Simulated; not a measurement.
# AlH₃Cl (doublet): correlated methods under varied settings at distance Al1–H4 along a hydrogen transfer = 1.877 Å

Aim: run AlH₃Cl (doublet) at one geometry under a spread of methods and options, and see what each costs and gives.

Computed with an electronic-structure code, Gaussian basis. Level: the settings change from run to run.

13 further runs of the same task are left out: 9 for a known fault of the program, 4 that didn't finish.

## Step 1: The geometry

The geometry derives from fragments relaxed apart (PBE0/def2-TZVP) and kept rigid, so it is no stationary point. A hydrogen atom is moved between rigid fragments.

5 atoms, charge 0, spin multiplicity 2.

Atoms are counted from 1 here; the program's logs count them from 0.

Bond lengths: Al1–H2 1.586 Å, Al1–H3 1.586 Å, Al1–H4 1.877 Å, H4–Cl5 1.467 Å. Angles: H2–Al1–H3 120.0°, H2–Al1–H4 120.0°, H3–Al1–H4 120.0°, Al1–H4–Cl5 180.0°.

## Step 2: CASCI(1,4)/STO-3G

Contents of in.yaml:

```yaml
crystal:
  periodic: [false, false, false]
  atoms:
    - {symbol: Al, position_ang: [-1.815632, 0.000000, 0.000000]}
    - {symbol: H, position_ang: [-2.608556, 1.373384, 0.000000]}
    - {symbol: H, position_ang: [-2.608556, -1.373384, 0.000000]}
    - {symbol: H, position_ang: [0.061368, 0.000000, 0.000000]}
    - {symbol: Cl, position_ang: [1.528368, 0.000000, 0.000000]}
basis:
  gaussian: {orbitals: STO-3G}
magnetization: {spin_polarized: false, initial_magnetization: 1}
hamiltonian: {pseudopotentials: {relativity: none}}
correlation: {active_space: {window: {electrons: 1, orbitals: 4}, fixed_orbitals: true, states: [{multiplicity: 2, weights: [0.5, 1]}], root: 1}}
accuracy: high
```

On the command line:

```console
$ dft run in.yaml --threads 1 --pin off --events-out ev --progress --plain --max-ram 2393MiB
```

Standard output:

```text
Functional definition: HF
  name "HF"
  cite "Fock, Z. Phys. 61, 126 (1930) doi:10.1007/BF01340294"
  parent pbe
  exchange = exact_x
  correlation = 0
338 factors; integrals over basis functions are off by at most 2.6e-8 eV
mean field evaluation 1: about -18916.4933 eV, gradient 1.5e1 eV
mean field evaluation 2: about -18916.5200 eV, gradient 1.5e1 eV
mean field evaluation 4: about -18918.2024 eV, gradient 7.3e-1 eV
mean field evaluation 8: about -18918.2059 eV, gradient 1.3e-4 eV
mean field -18918.20593836 eV, -695.2312450143 hartree, gradient 6.7e-9 eV, S^2 0.750000; 0 other end points of the search recorded, 0 dependent functions left out
reference -18918.20593836 eV, -695.2312450143 hartree; 17, 16 occupied and 4, 5 virtual orbitals, 338 factors
state -18918.20593836 eV, -695.2312450143 hartree
state -18912.63276586 eV, -695.0264347023 hartree
Total energy: -18912.63276586 eV, -695.0264347023 hartree
```

It took 0.15 s on 1 thread of Arm Neoverse V1, shared host.

From the report: 3 determinants; active occupations (of the averaged states) 0.67, 0.33, 0.00, 0.00.

## Step 3: CCSD(T) on ROHF/cc-pVDZ

Contents of in.yaml:

```yaml
crystal:
  periodic: [false, false, false]
  atoms:
    - {symbol: Al, position_ang: [-1.815632, 0.000000, 0.000000]}
    - {symbol: H, position_ang: [-2.608556, 1.373384, 0.000000]}
    - {symbol: H, position_ang: [-2.608556, -1.373384, 0.000000]}
    - {symbol: H, position_ang: [0.061368, 0.000000, 0.000000]}
    - {symbol: Cl, position_ang: [1.528368, 0.000000, 0.000000]}
basis:
  gaussian: {orbitals: cc-pVDZ}
magnetization: {spin_polarized: false, initial_magnetization: 1}
correlation: {method: ccsd_t, electrons: outside_noble_gas, diis_vectors: 1}
scf: {omitted_lower_state_checks: [cluster_reference]}
```

Same command.

Standard output, cut to the lines that bear on the results:

```text
Functional definition: HF
  name "HF"
  cite "Fock, Z. Phys. 61, 126 (1930) doi:10.1007/BF01340294"
  parent pbe
[...]
504 factors; integrals over basis functions are off by at most 1.3e-3 eV
[...]
mean field -19132.09315031 eV, -703.0914550755 hartree, gradient 1.8e-6 eV, S^2 0.750000; 0 other end points of the search recorded, 0 dependent functions left out
10 core orbitals not correlated: weight in the atoms' cores, before any rotation towards them, 1.000 or more for the frozen orbitals, at most 0.000 for the correlated occupied ones
reference -19132.09315031 eV, -703.0914550755 hartree; 7, 6 occupied and 34, 35 virtual orbitals, 504 factors
second order -5.81149694 eV of doubles, -0.05945752 eV of singles
cycle   1  -6.54322968 eV  change   -6.7e-1 eV  update   6.1e-2
[...]
cycle  15  -6.80216024 eV  change   -4.1e-6 eV  update   8.4e-6
perturbative correction -0.12321629 eV, -0.0045281150 hartree
Total energy: -19139.01852684 eV, -703.3459579685 hartree
Checks for a lower state left out: cluster_reference
```

Run time: 1.4 s. Hardware: 1 thread of Arm Neoverse V1, shared host.

From the report: correlation -6.9254 eV; T1 0.017; largest double amplitude 0.04.

## Step 4: HF/6-31G

in.yaml: that of step 3 with these lines changed.

```diff
@@ -9,5 +9,5 @@
 basis:
-  gaussian: {orbitals: cc-pVDZ}
+  gaussian: {orbitals: 6-31G}
 magnetization: {spin_polarized: false, initial_magnetization: 1}
-correlation: {method: ccsd_t, electrons: outside_noble_gas, diis_vectors: 1}
-scf: {omitted_lower_state_checks: [cluster_reference]}
+hamiltonian: {xc: hf}
+output: {forces: true, orbitals: {seedname: orbitals}}
```

Same command.

Standard output, cut to the lines that bear on the results:

```text
Functional definition: HF
  name "HF"
  cite "Fock, Z. Phys. 61, 126 (1930) doi:10.1007/BF01340294"
  parent pbe
[...]
374 factors; integrals over basis functions are off by at most 3.1e-4 eV
[...]
mean field -19129.95883910 eV, -703.0130205852 hartree, gradient 8.8e-6 eV, S^2 0.750000; 0 other end points of the search recorded, 0 dependent functions left out
[...]
reference -19129.95883910 eV, -703.0130205852 hartree; 17, 16 occupied and 15, 16 virtual orbitals, 374 factors
Total energy: -19129.95883910 eV, -703.0130205852 hartree
Atom 0 at    -1.815632     0.000000     0.000000 Å, force    -0.617427    -0.000000     0.000000 eV/Å
Atom 1 at    -2.608556     1.373384     0.000000 Å, force     0.036458     0.230771    -0.000000 eV/Å
Atom 2 at    -2.608556    -1.373384     0.000000 Å, force     0.036458    -0.230771    -0.000000 eV/Å
Atom 3 at     0.061368     0.000000     0.000000 Å, force     0.075432    -0.000000    -0.000000 eV/Å
Atom 4 at     1.528368     0.000000     0.000000 Å, force     0.469079     0.000000     0.000000 eV/Å
Dipole moment:    -0.673174    -0.000000    -0.000000 e Å
```

It took 0.39 s on 1 thread of Arm Neoverse V1, shared host.

## Step 5: MRCISD+Q(relaxed)(1,7)/6-31G

in.yaml: that of step 4 with these lines changed.

```diff
@@ -11,3 +11,2 @@
 magnetization: {spin_polarized: false, initial_magnetization: 1}
-hamiltonian: {xc: hf}
-output: {forces: true, orbitals: {seedname: orbitals}}
+correlation: {method: fic_mrcisd_q_relaxed, electrons: outside_noble_gas, active_space: {window: {electrons: 1, orbitals: 7}}}
```

Same command.

Standard output, cut to the lines that bear on the results:

```text
Functional definition: HF
  name "HF"
  cite "Fock, Z. Phys. 61, 126 (1930) doi:10.1007/BF01340294"
  parent pbe
[...]
374 factors; integrals over basis functions are off by at most 3.1e-4 eV
[...]
mean field -19129.95883910 eV, -703.0130205852 hartree, gradient 2.2e-6 eV, S^2 0.750000; 0 other end points of the search recorded, 0 dependent functions left out
reference -19129.95883910 eV, -703.0130205852 hartree; 17, 16 occupied and 15, 16 virtual orbitals, 374 factors
state -19129.95883910 eV, -703.0130205852 hartree
contracted CI cycle   1: correlation 0.00000000 eV, 0.0000000000 hartree, residual 1.17e1 eV
contracted CI cycle   2: correlation -2.65230133 eV, -0.0974702761 hartree, residual 2.17e0 eV
contracted CI cycle   3: correlation -2.78265997 eV, -0.1022608678 hartree, residual 6.16e-1 eV
contracted CI cycle   4: correlation -2.79304877 eV, -0.1026426490 hartree, residual 1.64e-1 eV
contracted CI cycle   5: correlation -2.79383430 eV, -0.1026715166 hartree, residual 5.08e-2 eV
contracted CI cycle   6: correlation -2.79392596 eV, -0.1026748853 hartree, residual 1.93e-2 eV
contracted CI cycle   7: correlation -2.79393748 eV, -0.1026753087 hartree, residual 5.93e-3 eV
contracted CI cycle   8: correlation -2.79393845 eV, -0.1026753441 hartree, residual 1.62e-3 eV
state -19129.95883910 eV, -703.0130205852 hartree; corrected -19132.94861883 eV, -703.1228929636 hartree
WARN: 6 active orbitals are nearly empty or full. The corrections depend on them more than the energy does, and are more stable in an active space without them
Total energy: -19132.94861883 eV, -703.1228929636 hartree
```

Run time: 1.7 s. Hardware: 1 thread of Arm Neoverse V1, shared host.

From the report: 4 determinants; active occupations 1.00, 0.00, 0.00, 0.00, 0.00, 0.00, 0.00. The report marks this result as in doubt.

## Step 6: MRCISD+Q(3,7)/6-31G

in.yaml: that of step 5 with these lines changed.

```diff
@@ -11,2 +11,2 @@
 magnetization: {spin_polarized: false, initial_magnetization: 1}
-correlation: {method: fic_mrcisd_q_relaxed, electrons: outside_noble_gas, active_space: {window: {electrons: 1, orbitals: 7}}}
+correlation: {method: fic_mrcisd_q, electrons: outside_noble_gas, active_space: {window: {electrons: 3, orbitals: 7}}}
```

Launched as before.

Standard output, cut to the lines that bear on the results:

```text
Functional definition: HF
  name "HF"
  cite "Fock, Z. Phys. 61, 126 (1930) doi:10.1007/BF01340294"
  parent pbe
[...]
374 factors; integrals over basis functions are off by at most 3.1e-4 eV
[...]
mean field -19129.95883910 eV, -703.0130205852 hartree, gradient 2.2e-6 eV, S^2 0.750000; 0 other end points of the search recorded, 0 dependent functions left out
reference -19129.95883910 eV, -703.0130205852 hartree; 17, 16 occupied and 15, 16 virtual orbitals, 374 factors
state -19130.60200414 eV, -703.0366564645 hartree
contracted CI cycle   1: correlation 0.00000000 eV, 0.0000000000 hartree, residual 1.04e1 eV
contracted CI cycle   2: correlation -2.10989896 eV, -0.0775373567 hartree, residual 1.97e0 eV
contracted CI cycle   3: correlation -2.21238347 eV, -0.0813035930 hartree, residual 4.90e-1 eV
contracted CI cycle   4: correlation -2.21898903 eV, -0.0815463428 hartree, residual 1.47e-1 eV
[...]
contracted CI cycle   5: correlation -2.31610353 eV, -0.0851152349 hartree, residual 6.27e-2 eV
contracted CI cycle   6: correlation -2.31620753 eV, -0.0851190567 hartree, residual 2.30e-2 eV
contracted CI cycle   7: correlation -2.31622144 eV, -0.0851195678 hartree, residual 9.25e-3 eV
contracted CI cycle   8: correlation -2.31622356 eV, -0.0851196457 hartree, residual 3.67e-3 eV
contracted CI cycle   9: correlation -2.31622385 eV, -0.0851196566 hartree, residual 1.45e-3 eV
state -19130.50407789 eV, -703.0330577411 hartree; corrected -19132.95474887 eV, -703.1231182384 hartree
state -19130.50407789 eV, -703.0330577411 hartree; corrected -19132.95474887 eV, -703.1231182384 hartree
the orbitals are reached from a further start. From the first start the search ends at -19130.60198822 eV, -703.0366558794 hartree
WARN: the results are in doubt because another end's mean lies 0.098 eV lower, and its corrected mean 0.007 eV higher
Total energy: -19132.95474887 eV, -703.1231182384 hartree
In doubt: another end's mean lies 0.098 eV lower, and its corrected mean 0.007 eV higher
```

It took 4.2 s on 1 thread of Arm Neoverse V1, shared host.

From the report: 96 determinants; active occupations 1.97, 1.00, 0.02, 0.00, 0.00, 0.00, 0.00. Mind the lines of doubt at the end of the log.

## Step 7: CCSD on UHF/STO-3G

in.yaml: that of step 6 with these lines changed.

```diff
@@ -9,4 +9,5 @@
 basis:
-  gaussian: {orbitals: 6-31G}
-magnetization: {spin_polarized: false, initial_magnetization: 1}
-correlation: {method: fic_mrcisd_q, electrons: outside_noble_gas, active_space: {window: {electrons: 3, orbitals: 7}}}
+  gaussian: {orbitals: STO-3G}
+magnetization: {spin_polarized: true, initial_magnetization: 1}
+correlation: {method: ccsd, electrons: outside_noble_gas}
+output: {forces: true}
```

The command is unchanged.

Standard output, cut to the lines that bear on the results:

```text
Functional definition: HF
  name "HF"
  cite "Fock, Z. Phys. 61, 126 (1930) doi:10.1007/BF01340294"
  parent pbe
[...]
222 factors; integrals over basis functions are off by at most 2.0e-5 eV
[...]
mean field -18918.29511889 eV, -695.2345223382 hartree, gradient 1.4e-6 eV, S^2 0.765850; 0 other end points of the search recorded, 0 dependent functions left out
10 core orbitals not correlated: weight in the atoms' cores, before any rotation towards them, 0.999 or more for the frozen orbitals, at most 0.000 for the correlated occupied ones
reference -18918.29511889 eV, -695.2345223382 hartree; 7, 6 occupied and 4, 5 virtual orbitals, 222 factors
second order -1.03193734 eV of doubles, -0.00000000 eV of singles
cycle   1  -1.36862585 eV  change   -3.4e-1 eV  update   5.5e-2
[...]
cycle  10  -1.59282269 eV  change    1.3e-6 eV  update   2.2e-6
[...]
Total energy: -18919.88794158 eV, -695.2930574923 hartree
Atom 0 at    -1.815632     0.000000     0.000000 Å, force    -0.622154    -0.000000    -0.000000 eV/Å
Atom 1 at    -2.608556     1.373384     0.000000 Å, force     0.767160    -1.244681    -0.000000 eV/Å
Atom 2 at    -2.608556    -1.373384     0.000000 Å, force     0.767160     1.244681     0.000000 eV/Å
Atom 3 at     0.061368     0.000000     0.000000 Å, force    -1.570466     0.000000    -0.000000 eV/Å
Atom 4 at     1.528368     0.000000     0.000000 Å, force     0.658300    -0.000000    -0.000000 eV/Å
Dipole moment:    -0.585765     0.000000    -0.000000 e Å
```

Run time: 0.33 s. Hardware: 1 thread of Arm Neoverse V1, shared host.

From the report: ⟨S²⟩ of the determinant 0.766 (pure doublet: 0.75); correlation -1.5928 eV; T1 0.009; largest double amplitude 0.05.

## Step 8: CCSDTQ/STO-3G

in.yaml: that of step 7 with these lines changed.

```diff
@@ -10,4 +10,4 @@
   gaussian: {orbitals: STO-3G}
-magnetization: {spin_polarized: true, initial_magnetization: 1}
-correlation: {method: ccsd, electrons: outside_noble_gas}
-output: {forces: true}
+magnetization: {spin_polarized: false, initial_magnetization: 1}
+hamiltonian: {xc: {name: r2SCAN}}
+correlation: {method: ccsdtq, electrons: outside_noble_gas, diis_vectors: 12}
```

Same command.

Standard output, cut to the lines that bear on the results:

```text
Functional definition: r2SCAN
  name "r2SCAN"
  cite "Furness, Kaplan, Ning, Perdew & Sun, J. Phys. Chem. Lett. 11, 8208 (2020) doi:10.1021/acs.jpclett.0c02405"
  cite "Furness, Kaplan, Ning, Perdew & Sun, J. Phys. Chem. Lett. 11, 9248 (2020) doi:10.1021/acs.jpclett.0c03077"
  parent r2scan
[...]
335 factors; integrals over basis functions are off by at most 3.6e-8 eV
[...]
mean field -18948.87819888 eV, -696.3584297980 hartree, gradient 6.3e-6 eV, S^2 0.750000; 0 other end points of the search recorded, 0 dependent functions left out
10 core orbitals not correlated: weight in the atoms' cores, before any rotation towards them, 0.999 or more for the frozen orbitals, at most 0.000 for the correlated occupied ones
reference -18918.04087275 eV, -695.2251789651 hartree; 7, 6 occupied and 4, 5 virtual orbitals, 335 factors
second order -1.12707110 eV of doubles, -0.10335742 eV of singles
cycle   1  -1.57050741 eV  change   -3.4e-1 eV  update   5.6e-2
[...]
cycle  18  -1.80116632 eV  change    1.4e-8 eV  update   1.5e-6
Total energy: -18919.84203908 eV, -695.2913706066 hartree
```

It took 41 s on 1 thread of Arm Neoverse V1, shared host; peak memory 0.63 GiB.

From the report: correlation -1.8012 eV; T1 0.016; largest double amplitude 0.06. The orbitals are Kohn-Sham ones, so correlation energy and T1 don't compare with those on Hartree-Fock orbitals.

## Step 9: The runs in one table

Where basis and cores are those of an earlier UCCSDT(Q)/cc-pVDZ run (-19139.0499 eV), and the state is the same kind, the miss against it is given. † marks a result that the program doubts.

```csv
level,correlated,functions,energy (eV),from UCCSDT(Q) (meV),time
"CASCI(1,4)/STO-3G (excited root 1 of an average)",,21,-18912.6328,,0.15 s
CCSD(T) on ROHF/cc-pVDZ,outside noble gas,51,-19139.0185,31.4,1.4 s
HF/6-31G,,32,-19129.9588,,0.39 s
"MRCISD+Q(relaxed)(1,7)/6-31G †",outside noble gas,32,-19132.9486,,1.7 s
"MRCISD+Q(3,7)/6-31G †",outside noble gas,32,-19132.9547,,4.2 s
CCSD on UHF/STO-3G,outside noble gas,21,-18919.8879,,0.33 s
CCSDTQ/STO-3G (on r2SCAN orbitals),outside noble gas,21,-18919.8420,,41 s
```

## Step 10: Results

| quantity | value |
| --- | --- |
| runs | 7 |
| quickest | CASCI(1,4)/STO-3G (excited root 1 of an average), 0.15 s |
| slowest | CCSDTQ/STO-3G (on r2SCAN orbitals), 41 s |

What this shows: Total energies in different bases, with other cores or another treatment of relativity can't be set against each other. CCSDTQ/STO-3G (on r2SCAN orbitals) took 274 times as long as CASCI(1,4)/STO-3G (excited root 1 of an average); the jobs differ in more than the method.
